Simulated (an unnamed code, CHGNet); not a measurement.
# Diamond-structure Si, vacancy formation energy

Reference value: 3.6 eV (measured, no zero-point or thermal correction, monovacancy; as tabulated in Garrity and Choudhary (2023), arXiv:2112.11585).

Task: Which of these levels comes closest to the reference?
A. CHGNet 0.3.0
B. r²SCAN (unnamed code)
C. PBE (unnamed code)

Result: C, PBE (unnamed code)

```
level (code)     value (eV)  difference (eV)
---------------  ----------  ---------------
CHGNet 0.3.0           0.87            -2.73
PBE (unnamed code)           3.63           +0.030
r²SCAN (unnamed code)        4.08            +0.48
```

Closest of the ranked levels: PBE (+0.030 eV). Farthest off among them: CHGNet 0.3.0 (-2.73 eV).

Sites in the supercell: CHGNet 0.3.0 64, PBE 64, r²SCAN 64. PBE, r²SCAN: the vacancy keeps its tetrahedral symmetry, without the Jahn–Teller distortion, and the cell size is not converged, so PBE's close match may be partly chance. Each level is taken at its own relaxed cell. The unnamed code's density-functional and Hartree–Fock values are scalar-relativistic unless marked +SOC, with PAW data made under PBE.

Machine-learned potentials (CHGNet 0.3.0) are trained on DFT data, mostly of bulk crystals: having seen a perfect crystal doesn't ensure a good vacancy energy.

Differences are worked out from the printed values.
